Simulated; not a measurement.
# B₂H₂ (singlet): one geometry, many settings at scale of all distances = 1.000, part 2 of 2

Gaussian basis; the settings change from run to run. The steps go on from the part before.

## 7. CCSDT/6-31G*

in.yaml reads:

```yaml
crystal:
  periodic: [false, false, false]
  atoms:
    - {symbol: B, position_ang: [0.000000, 0.000000, 0.762520]}
    - {symbol: B, position_ang: [0.000000, 0.000000, -0.762520]}
    - {symbol: H, position_ang: [0.000000, 0.000000, 1.938254]}
    - {symbol: H, position_ang: [0.000000, 0.000000, -1.938254]}
basis:
  gaussian: {orbitals: "6-31G*"}
magnetization: {spin_polarized: false}
hamiltonian: {xc: {name: r2SCAN}}
correlation: {method: ccsdt, electrons: valence}
scf: {lower_state_search: off}
```

Run with:

```console
> dft run in.yaml --threads 1 --pin off --events-out ev --progress --plain --max-ram 2393MiB
```

The log of the run:

```text
Functional definition: r2SCAN
  name "r2SCAN"
  cite "Furness, Kaplan, Ning, Perdew & Sun, J. Phys. Chem. Lett. 11, 8208 (2020) doi:10.1021/acs.jpclett.0c02405"
  cite "Furness, Kaplan, Ning, Perdew & Sun, J. Phys. Chem. Lett. 11, 9248 (2020) doi:10.1021/acs.jpclett.0c03077"
  parent r2scan
  parameter k0 = 0.174
  parameter k1 = 0.065
  parameter a1 = 4.9479
  exchange = r2scan_x(k0 = k0, k1 = k1, a1 = a1)
  correlation = r2scan_c
these checks for a lower state are left out or cut short: stability, starts, cluster_reference, orbital_swaps, neighbouring_geometries, increment
578 factors; integrals over basis functions are off by at most 1.9e-7 eV
mean field evaluation 1: about -1378.3227 eV, gradient 1.3e1 eV
mean field evaluation 2: about -1378.3173 eV, gradient 1.3e1 eV
mean field evaluation 4: about -1378.9764 eV, gradient 8.3e-1 eV
mean field evaluation 8: about -1378.9779 eV, gradient 5.3e-4 eV
mean field -1378.97789631 eV, -50.6765029845 hartree, gradient 2.7e-6 eV, S^2 0.000000; 0 other end points of the search recorded, 0 dependent functions left out
2 core orbitals not correlated: weight in the atoms' cores, before any rotation towards them, 1.000 or more for the frozen orbitals, at most 0.000 for the correlated occupied ones
reference -1370.41912386 eV, -50.3619738986 hartree; 4, 4 occupied and 28, 28 virtual orbitals, 578 factors
second order -3.68619320 eV of doubles, -0.09916450 eV of singles
cycle   1  -4.26144577 eV  change   -4.8e-1 eV  update   7.0e-2
cycle   2  -4.62884551 eV  change   -3.7e-1 eV  update   3.4e-2
cycle   3  -4.68745262 eV  change   -5.9e-2 eV  update   1.6e-2
cycle   4  -4.68925156 eV  change   -1.8e-3 eV  update   1.1e-2
cycle   5  -4.69194469 eV  change   -2.7e-3 eV  update   1.0e-2
cycle   6  -4.69854014 eV  change   -6.6e-3 eV  update   1.0e-2
cycle   7  -4.72346423 eV  change   -2.5e-2 eV  update   9.8e-3
cycle   8  -4.82164640 eV  change   -9.8e-2 eV  update   8.7e-3
cycle   9  -4.81166020 eV  change    1.0e-2 eV  update   3.4e-3
cycle  10  -4.83295430 eV  change   -2.1e-2 eV  update   1.9e-3
cycle  11  -4.82748349 eV  change    5.5e-3 eV  update   8.5e-4
cycle  12  -4.82832242 eV  change   -8.4e-4 eV  update   1.8e-4
cycle  13  -4.82833232 eV  change   -9.9e-6 eV  update   8.1e-5
cycle  14  -4.82794894 eV  change    3.8e-4 eV  update   4.0e-5
cycle  15  -4.82807783 eV  change   -1.3e-4 eV  update   1.5e-5
cycle  16  -4.82802693 eV  change    5.1e-5 eV  update   6.3e-6
cycle  17  -4.82804039 eV  change   -1.3e-5 eV  update   1.8e-6
cycle  18  -4.82803932 eV  change    1.1e-6 eV  update   5.8e-7
cycle  19  -4.82803917 eV  change    1.5e-7 eV  update   2.3e-7
WARN: these amplitudes may be one of several solutions (largest doubles amplitude 0.81, level shift 0.00 eV)
Total energy: -1375.24716303 eV, -50.5394010655 hartree
Checks for a lower state left out: stability, starts, cluster_reference, orbital_swaps, neighbouring_geometries, increment
```

Wall time 3.7 s (1 thread of Intel Xeon at 2.50GHz, shared host).

From the report: correlation -4.8280 eV; T1 0.008; largest double amplitude 0.81. The orbitals are Kohn-Sham ones, so correlation energy and T1 don't compare with those on Hartree-Fock orbitals. The report flags that the cluster equations may have other roots.

## 8. BCCD(T) on UHF/6-31G

in.yaml reads:

```yaml
crystal:
  periodic: [false, false, false]
  atoms:
    - {symbol: B, position_ang: [0.000000, 0.000000, 0.762520]}
    - {symbol: B, position_ang: [0.000000, 0.000000, -0.762520]}
    - {symbol: H, position_ang: [0.000000, 0.000000, 1.938254]}
    - {symbol: H, position_ang: [0.000000, 0.000000, -1.938254]}
basis:
  gaussian: {orbitals: 6-31G}
magnetization: {spin_polarized: true, initial_magnetization: 0}
hamiltonian: {pseudopotentials: {relativity: scalar}}
correlation: {method: bccd_t, electrons: outside_noble_gas}
accuracy: high
output: {forces: true}
```

Launched as before.

The log of the run:

```text
Functional definition: HF
  name "HF"
  cite "Fock, Z. Phys. 61, 126 (1930) doi:10.1007/BF01340294"
  parent pbe
  exchange = exact_x
  correlation = 0
499 factors; integrals over basis functions are off by at most 3.3e-9 eV
mean field evaluation 1: about -1369.8454 eV, gradient 8.0e0 eV
mean field evaluation 2: about -1369.8482 eV, gradient 8.0e0 eV
mean field evaluation 4: about -1370.5301 eV, gradient 1.7e-1 eV
mean field evaluation 8: about -1370.5304 eV, gradient 8.3e-5 eV
mean field evaluation 16: about -1370.5164 eV, gradient 4.1e-1 eV
mean field evaluation 32: about -1371.3875 eV, gradient 2.6e-8 eV
mean field evaluation 64: about -1370.5313 eV, gradient 3.9e-6 eV
mean field evaluation 96: about -1370.5275 eV, gradient 5.5e-4 eV
mean field evaluation 128: about -1371.3869 eV, gradient 1.8e-3 eV
mean field evaluation 160: about -1370.5304 eV, gradient 9.1e-3 eV
mean field evaluation 192: about -1370.5304 eV, gradient 1.8e-4 eV
mean field evaluation 224: about -1370.5314 eV, gradient 4.3e-1 eV
mean field -1371.38752090 eV, -50.3975618334 hartree, gradient 9.2e-9 eV, S^2 1.000000; 15 other end points of the search recorded, 0 dependent functions left out
2 core orbitals not correlated: weight in the atoms' cores, before any rotation towards them, 1.000 or more for the frozen orbitals, at most 0.000 for the correlated occupied ones
reference -1371.38752090 eV, -50.3975618334 hartree; 4, 4 occupied and 16, 16 virtual orbitals, 499 factors
second order -2.21805834 eV of doubles, -0.00000000 eV of singles
cycle   1  -2.68112515 eV  change   -4.6e-1 eV  update   6.0e-2
cycle   2  -2.89309259 eV  change   -2.1e-1 eV  update   3.0e-2
cycle   3  -2.91944380 eV  change   -2.6e-2 eV  update   1.7e-2
cycle   4  -2.94174343 eV  change   -2.2e-2 eV  update   1.4e-2
cycle   5  -2.98375035 eV  change   -4.2e-2 eV  update   1.2e-2
cycle   6  -3.00912593 eV  change   -2.5e-2 eV  update   5.3e-3
cycle   7  -3.01314387 eV  change   -4.0e-3 eV  update   1.3e-3
cycle   8  -3.01330675 eV  change   -1.6e-4 eV  update   4.3e-4
cycle   9  -3.01316223 eV  change    1.4e-4 eV  update   1.3e-4
cycle  10  -3.01316659 eV  change   -4.4e-6 eV  update   3.3e-5
cycle  11  -3.01315618 eV  change    1.0e-5 eV  update   1.0e-5
cycle  12  -3.01315639 eV  change   -2.1e-7 eV  update   3.2e-6
cycle  13  -3.01315453 eV  change    1.9e-6 eV  update   7.7e-7
cycle  14  -3.01315450 eV  change    3.3e-8 eV  update   2.1e-7
cycle  15  -3.01315456 eV  change   -6.6e-8 eV  update   6.3e-8
cycle  16  -3.01315455 eV  change    1.6e-8 eV  update   2.2e-8
cycle  17  -3.01315463 eV  change   -8.8e-8 eV  update   1.5e-7
cycle  18  -3.01315453 eV  change    1.1e-7 eV  update   1.0e-7
cycle  19  -3.01315428 eV  change    2.5e-7 eV  update   5.5e-8
cycle  20  -3.01315419 eV  change    9.1e-8 eV  update   1.8e-8
cycle  21  -3.01315417 eV  change    1.6e-8 eV  update   5.1e-9
cycle  22  -3.01315417 eV  change    1.5e-9 eV  update   1.5e-9
cycle  23  -3.01315417 eV  change   6.4e-10 eV  update  4.6e-10
cycle  24  -3.01315417 eV  change   2.7e-10 eV  update  1.4e-10
perturbative correction -0.15643504 eV, -0.0057488818 hartree
WARN: the results are in doubt because among natural orbitals full CI differs from the method by +0.629 eV
the calculation of the forces begins
mean field evaluation 256: about -1371.3834 eV, gradient 4.3e-2 eV
Total energy: -1374.55711012 eV, -50.5140420886 hartree
Relativity: scalar
Atom 0 at     0.000000     0.000000     0.762520 Å, force    -0.000000    -0.000000    -0.039866 eV/Å
Atom 1 at     0.000000     0.000000    -0.762520 Å, force     0.000000    -0.000000     0.039866 eV/Å
Atom 2 at     0.000000     0.000000     1.938254 Å, force     0.000000     0.000000     0.369458 eV/Å
Atom 3 at     0.000000     0.000000    -1.938254 Å, force    -0.000000     0.000000    -0.369458 eV/Å
Dipole moment:     0.000000     0.000000     0.000000 e Å
In doubt: among natural orbitals full CI differs from the method by +0.629 eV
```

It took 5.5 s on 1 thread of Intel Xeon at 2.50GHz, shared host.

From the report: ⟨S²⟩ of the determinant 1.000 (pure singlet: 0.00); correlation -3.1696 eV; largest double amplitude 0.36. The determinant is far from a pure spin state, so its energy mixes those of several spin states (harmless only where they are near-degenerate, as at dissociation). The program marks this result as in doubt; its last lines say why.

## 9. CASSCF(2,8)/def2-SVP

in.yaml reads:

```yaml
crystal:
  periodic: [false, false, false]
  atoms:
    - {symbol: B, position_ang: [0.000000, 0.000000, 0.762520]}
    - {symbol: B, position_ang: [0.000000, 0.000000, -0.762520]}
    - {symbol: H, position_ang: [0.000000, 0.000000, 1.938254]}
    - {symbol: H, position_ang: [0.000000, 0.000000, -1.938254]}
basis:
  gaussian: {orbitals: def2-SVP}
correlation: {active_space: {window: {electrons: 2, orbitals: 8}}}
output: {forces: true}
```

Launched as before.

The log of the run:

```text
Functional definition: HF
  name "HF"
  cite "Fock, Z. Phys. 61, 126 (1930) doi:10.1007/BF01340294"
  parent pbe
  exchange = exact_x
  correlation = 0
394 factors; integrals over basis functions are off by at most 1.3e-3 eV
mean field evaluation 1: about -1368.8610 eV, gradient 1.2e1 eV
mean field evaluation 2: about -1368.8627 eV, gradient 1.2e1 eV
mean field evaluation 4: about -1369.5985 eV, gradient 2.5e-1 eV
mean field evaluation 8: about -1369.5989 eV, gradient 2.2e-6 eV
mean field evaluation 16: about -1369.5989 eV, gradient 1.3e-6 eV
mean field -1369.59886215 eV, -50.3318298367 hartree, gradient 5.0e-6 eV, S^2 0.000000; 2 other end points of the search recorded, 0 dependent functions left out
reference -1369.59886215 eV, -50.3318298367 hartree; 6, 6 occupied and 32, 32 virtual orbitals, 394 factors
state -1370.54733479 eV, -50.3666855630 hartree
the calculation of the forces begins
Total energy: -1370.54733479 eV, -50.3666855630 hartree
Atom 0 at     0.000000     0.000000     0.762520 Å, force     0.000000     0.000000     0.429399 eV/Å
Atom 1 at     0.000000     0.000000    -0.762520 Å, force     0.000000     0.000000    -0.429399 eV/Å
Atom 2 at     0.000000     0.000000     1.938254 Å, force    -0.000000    -0.000000     0.115495 eV/Å
Atom 3 at     0.000000     0.000000    -1.938254 Å, force     0.000000    -0.000000    -0.115495 eV/Å
Dipole moment:     0.000000    -0.000000    -0.000000 e Å
```

Run time: 12 s. Hardware: 1 thread of Intel Xeon at 2.50GHz, shared host.

From the report: 64 determinants; active occupations 0.97, 0.97, 0.03, 0.03, 0.00, 0.00, 0.00, 0.00.

## 10. CCSDT(Q)/B on RHF/6-31G

in.yaml: that of step 9 with these lines changed.

```diff
@@ -8,4 +8,5 @@
 basis:
-  gaussian: {orbitals: def2-SVP}
-correlation: {active_space: {window: {electrons: 2, orbitals: 8}}}
+  gaussian: {orbitals: 6-31G}
+magnetization: {spin_polarized: false}
+correlation: {method: ccsdt_q_b, electrons: all}
 output: {forces: true}
```

Launched as before.

The log of the run:

```text
Functional definition: HF
  name "HF"
  cite "Fock, Z. Phys. 61, 126 (1930) doi:10.1007/BF01340294"
  parent pbe
  exchange = exact_x
  correlation = 0
480 factors; integrals over basis functions are off by at most 1.5e-7 eV
mean field evaluation 1: about -1369.4931 eV, gradient 1.1e1 eV
mean field evaluation 2: about -1369.4960 eV, gradient 1.1e1 eV
mean field evaluation 4: about -1370.1781 eV, gradient 2.5e-1 eV
mean field evaluation 8: about -1370.1784 eV, gradient 1.2e-4 eV
mean field evaluation 16: about -1370.1822 eV, gradient 1.1e-1 eV
mean field evaluation 32: about -1370.1784 eV, gradient 2.9e-4 eV
mean field -1370.17842310 eV, -50.3531283085 hartree, gradient 1.7e-6 eV, S^2 0.000000; 2 other end points of the search recorded, 0 dependent functions left out; unrestricted orbitals would lower it
reference -1370.17842310 eV, -50.3531283085 hartree; 6, 6 occupied and 16, 16 virtual orbitals, 480 factors
second order -2.51638638 eV of doubles, -0.00000000 eV of singles
cycle   1  -3.00712990 eV  change   -4.9e-1 eV  update   6.9e-2
cycle   2  -3.35334350 eV  change   -3.5e-1 eV  update   3.4e-2
cycle   3  -3.37296721 eV  change   -2.0e-2 eV  update   1.1e-2
cycle   4  -3.37586326 eV  change   -2.9e-3 eV  update   8.4e-3
cycle   5  -3.37646716 eV  change   -6.0e-4 eV  update   7.8e-3
cycle   6  -3.37813003 eV  change   -1.7e-3 eV  update   7.8e-3
cycle   7  -3.39241865 eV  change   -1.4e-2 eV  update   7.7e-3
cycle   8  -3.46758887 eV  change   -7.5e-2 eV  update   7.0e-3
cycle   9  -3.46517436 eV  change    2.4e-3 eV  update   2.8e-3
cycle  10  -3.47900731 eV  change   -1.4e-2 eV  update   1.6e-3
cycle  11  -3.47859642 eV  change    4.1e-4 eV  update   5.4e-4
cycle  12  -3.47798126 eV  change    6.2e-4 eV  update   1.9e-4
cycle  13  -3.47882088 eV  change   -8.4e-4 eV  update   9.3e-5
cycle  14  -3.47821293 eV  change    6.1e-4 eV  update   4.9e-5
cycle  15  -3.47841320 eV  change   -2.0e-4 eV  update   3.3e-5
cycle  16  -3.47841104 eV  change    2.2e-6 eV  update   6.5e-6
cycle  17  -3.47844113 eV  change   -3.0e-5 eV  update   4.0e-6
cycle  18  -3.47844075 eV  change    3.9e-7 eV  update   1.0e-6
perturbative correction -0.03427434 eV, -0.0012595588 hartree
WARN: these amplitudes may be one of several solutions (largest doubles amplitude 0.84, level shift 0.00 eV)
the calculation of the forces begins
Total energy: -1373.69113818 eV, -50.4822182069 hartree
Atom 0 at     0.000000     0.000000     0.762520 Å, force    -0.000000     0.000000     0.664688 eV/Å
Atom 1 at     0.000000     0.000000    -0.762520 Å, force    -0.000000    -0.000000    -0.664689 eV/Å
Atom 2 at     0.000000     0.000000     1.938254 Å, force     0.000000     0.000000     0.335511 eV/Å
Atom 3 at     0.000000     0.000000    -1.938254 Å, force    -0.000000    -0.000000    -0.335511 eV/Å
Dipole moment:     0.000000     0.000000     0.000000 e Å
```

Run time: 22 s. Hardware: 1 thread of Intel Xeon at 2.50GHz, shared host.

From the report: correlation -3.5127 eV; T1 0.008; largest double amplitude 0.84. The report flags that the cluster equations may have other roots.

## 11. All runs side by side

 † marks a result that the program doubts.

| level | correlated | functions | energy (eV) | time |
| --- | --- | --- | --- | --- |
| MP2 on RHF/6-31G | all | 22 | -1372.6948 | 0.92 s |
| MP2 on RHF/6-31G* | outside noble gas | 34 | -1374.1235 | 0.56 s |
| CCSDT on UHF/6-31G † | all | 22 | -1374.4438 | 8 s |
| MRCISD+Q(relaxed)(12,8)/STO-3G | all | 12 | -1355.2087 | 5.5 s |
| CISD/6-31G | valence | 22 | -1373.2220 | 0.75 s |
| CCSDT/6-31G* (on r2SCAN orbitals) † | valence | 34 | -1375.2472 | 3.7 s |
| BCCD(T) on UHF/6-31G (relativity set) † | outside noble gas | 22 | -1374.5571 | 5.5 s |
| CASSCF(2,8)/def2-SVP |  | 38 | -1370.5473 | 12 s |
| CCSDT(Q)/B on RHF/6-31G † | all | 22 | -1373.6911 | 22 s |

## 12. Summary of results

The summary covers parts 1 to 2.

| quantity | value |
| --- | --- |
| runs | 9 |
| quickest | MP2 on RHF/6-31G*, 0.56 s |
| slowest | CCSDT(Q)/B on RHF/6-31G †, 22 s |

What this shows: Total energies in different bases, with other cores or another treatment of relativity can't be set against each other. CCSDT(Q)/B on RHF/6-31G † took 38 times as long as MP2 on RHF/6-31G*; the jobs differ in more than the method.
